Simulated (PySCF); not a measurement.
**NEVPT2(10,8)/STO-6G run of SiO (SMILES O=[Si])**

What is the vertical singlet–triplet gap of SiO at NEVPT2(10,8)/STO-6G? Input form: a Python script.

The calculation is run with PySCF 2.14.0.

24 further runs of the same task are left out: 13 that didn't finish, 11 set aside as unsound or not needed.

**What is known from experiment.**

The adiabatic ionisation energy of gaseous SiO is estimated as $11.59 \pm 0.01$ eV from 1+1 REMPI of a laser-ablated plume in a Paul trap, allowing for a lowering of the threshold by the trap field of at most about 17 meV [1]. An earlier photoelectron value, quoted in the same work, is $11.61 \pm 0.01$ eV [1]. The two agree within their uncertainties, though the photoelectron value is reported to disagree with an earlier fit to a Rydberg series [1].

The $A\,^1\Pi \leftarrow X\,^1\Sigma^+$ absorption of SiO in solid neon is a vibrational progression that starts at about 235 nm at 6 K [2] and extends to shorter wavelengths. A very weak progression from laser-vaporised $\mathrm{Mg_2SiO_4}$, also in neon, originates at 234 nm at 6.3 K [3]. In the gas, REMPI places the (5,0) band at 213.977 nm and the (6,0) band at 210.47 nm [1]. These are origins and single vibronic bands, not vertical excitation energies.

The Si–O stretching fundamental in solid neon lies at 1228 $\mathrm{cm^{-1}}$ at 6.3 K [3]; a second study, at 6.5 K, finds 1228.5 $\mathrm{cm^{-1}}$ in one experiment and 1228.0 $\mathrm{cm^{-1}}$ in the others [4]. Anharmonicity puts the harmonic wavenumber of the free molecule roughly 12 $\mathrm{cm^{-1}}$ above its fundamental.

Sources

[1] "IP determination and 1+1 REMPI spectrum of SiO at 210-220 nm with implications for SiO$^{+}$ ion trap loading" (2017, arXiv:1710.08905)
[2] "Formation of silicon oxide grains at low temperature" (2013, arXiv:1312.5517)
[3] "Cold condensation of dust in the ISM" (2015, arXiv:1502.00388)
[4] "Separate silicate and carbonaceous solids formed from mixed atomic and molecular species diffusing in neon ice" (2020, arXiv:2002.10728)

This is context; the session makes no direct comparison.

## 1. The molecule

SiO: 2 atoms, total charge 0, spin state singlet. As SMILES, `O=[Si]`. Geometry: relaxed at PBE0-D4/def2-TZVP.

Bond lengths: O1–Si2 1.509 Å.

## 2. The energy at NEVPT2(10,8)/STO-6G

File mol.xyz:

```xyz
2
OSi
O     -0.640700     0.231500    -0.324000
Si     0.640700    -0.231500     0.324000
```

File input.py:

```python
import numpy
from pyscf import gto, scf, mp, mcscf, mrpt

molecule = gto.M(
    atom='mol.xyz',
    max_memory=1860,
    verbose=3,
    basis='sto-6g',
    spin=0,
)

myscf = scf.RHF(molecule)
myscf.conv_tol = 1e-10
myscf.kernel()
if not myscf.converged:
    myscf = myscf.newton().run(myscf.mo_coeff, myscf.mo_occ)

pt = mp.MP2(scf.addons.convert_to_uhf(myscf)).run()
noons, natorbs = mcscf.addons.make_natural_orbitals(pt)
print('natural occupations', numpy.round(noons[:40], 4))
cas = mcscf.CASSCF(myscf, 8, 10)
cas.fix_spin_(ss=0.0)
cas.natorb = True
cas.kernel(natorbs)
e_pt2 = mrpt.NEVPT(cas).kernel()
energy = cas.e_tot + e_pt2
print(f'total energy: {energy:.8f} hartree')
```

On the command line:

```
$ OMP_NUM_THREADS=1 python input.py
```

The log of the run:

```text
converged SCF energy = -362.392821275202
E(UMP2) = -362.5369957876  E_corr = -0.144174512397936
E(SCS-UMP2) = -362.531455945365  E_corr = -0.138634670163124
natural occupations [2.     2.     2.     1.9999 1.9998 1.9998 1.9984 1.9883 1.9625 1.9245
 1.9245 0.0822 0.0822 0.0379]
CASSCF energy = -362.539754469741
CASCI E = -362.539754469741  E(CI) = -27.6327421078105  S^2 = 0.0000000
Sr    (-1)',   E = -0.00000000000000
Si    (+1)',   E = -0.00013541259751
Sijrs (0)  ,   E = 0.00000000000000
Sijr  (+1) ,   E = -0.00000000000000
Srsi  (-1) ,   E = -0.00000000000000
Srs   (-2) ,   E = 0.00000000000000
Sij   (+2) ,   E = -0.00173309987333
Sir   (0)' ,   E = -0.00000000000000
Nevpt2 Energy = -0.001868512470846
total energy: -362.54162298 hartree
```

It took 1.7 s on 1 thread of Intel Xeon Platinum 8488C (Sapphire Rapids), shared host; peak memory 0.13 GiB.

## 3. The triplet at the same level

File calc.py:

```python
import numpy
from pyscf import gto, scf, mp, mcscf, mrpt

mol = gto.M(
    atom='''
O     -1.210748     0.437472    -0.612271
Si     1.210748    -0.437472     0.612271
''',
    basis='sto-6g',
    max_memory=1860,
    verbose=3,
    unit='bohr',
    spin=2,
    charge=0,
)

mf = mol.ROHF()
mf.conv_tol = 1e-10
mf.kernel()
if not mf.converged:
    mf = mf.newton().run(mf.mo_coeff, mf.mo_occ)

pt = mp.MP2(scf.addons.convert_to_uhf(mf)).run()
noons, natorbs = mcscf.addons.make_natural_orbitals(pt)
print('natural occupations', numpy.round(noons[:40], 4))
cas = mcscf.CASSCF(mf, 8, 10)
cas.fix_spin_(ss=2.0)
cas.natorb = True
cas.kernel(natorbs)
e_pt2 = mrpt.NEVPT(cas).kernel()
e_tot = cas.e_tot + e_pt2
print('E = %.10f Eh' % e_tot)
```

On the command line:

```
$ OMP_NUM_THREADS=1 python calc.py
```

The log of the run:

```text
converged SCF energy = -362.252750923917
E(UMP2) = -362.304475331385  E_corr = -0.0517244074672219
E(SCS-UMP2) = -362.303129484232  E_corr = -0.050378560314139
natural occupations [2.     2.     2.     1.9999 1.9998 1.9998 1.9964 1.9907 1.9813 1.9752
 1.0089 1.0034 0.0321 0.0124]
CASSCF energy = -362.354186149914
CASCI E = -362.354186149914  E(CI) = -27.4561213348478  S^2 = 2.0000000
Sr    (-1)',   E = -0.00000000000000
Si    (+1)',   E = -0.00017760945772
Sijrs (0)  ,   E = 0.00000000000000
Sijr  (+1) ,   E = -0.00000000000000
Srsi  (-1) ,   E = -0.00000000000000
Srs   (-2) ,   E = 0.00000000000000
Sij   (+2) ,   E = -0.00162320747858
Sir   (0)' ,   E = -0.00000000000000
Nevpt2 Energy = -0.001800816936306
E = -362.3559869669 Eh
```

Run time: 1.8 s. Hardware: 1 thread of Intel Xeon Platinum 8488C (Sapphire Rapids), shared host; peak memory 0.13 GiB.

## 4. Results

Level: NEVPT2(10,8)/STO-6G.

| quantity | value |
| --- | --- |
| singlet: total energy | -362.54162 Eh |
| singlet: dipole moment (Hartree–Fock density) | 2.02 D |
| singlet: HOMO energy (Hartree–Fock orbitals) | -7.76 eV |
| singlet: LUMO energy (Hartree–Fock orbitals) | 7.92 eV |
| singlet: HOMO–LUMO gap (Hartree–Fock orbitals) | 15.68 eV |
| triplet: total energy | -362.35599 Eh |
| triplet: dipole moment (Hartree–Fock density) | 0.94 D |
| vertical energy of the triplet above the singlet | 5.051 eV |

What this shows: At this shape the triplet lies 5.05 eV (116 kcal/mol) above the singlet. In a minimal basis such a difference can be off by several eV, whatever the method.
